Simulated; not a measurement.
bcc W, work function of the (111) face

Reference value: 4.47 eV (measured, temperature not stated; as tabulated in Tran et al. (2019), arXiv:1902.07811).

```csv
level (code),value (eV),difference (eV)
LDA,4.43,-0.040
PBE,4.16,-0.31
PBEsol,4.24,-0.23
r²SCAN,4.20,-0.27
HSE06,4.15,-0.32
```

Of the ranked levels LDA (-0.040 eV) comes nearest. Once the reference is moved by up to 0.10 eV (a margin picked here for doubts on the reference and the settings, and for temperature and zero-point motion) and values within 0.033 eV count as equal, the farthest can be HSE06 (-0.32 eV) or PBE (-0.31 eV).

Density-functional levels without +SOC have no spin–orbit coupling. Computed faces are unreconstructed. HSE06: exact exchange on metals is sensitive to the k mesh and can open a false gap. HSE06: the run warned that the count of filled bands differs between k points. Values are at the level's own relaxed cell; HSE06 at the r²SCAN cell, and on a thinner slab (12 atoms, against 18 for the other levels), so its small differences from PBE and r²SCAN may come from the slab as well as the functional. The program's density-functional and Hartree–Fock values are scalar-relativistic unless marked +SOC, with PAW data made under PBE.

Differences are worked out from the printed values.

The program is a quantum-chemistry and plane-wave code.
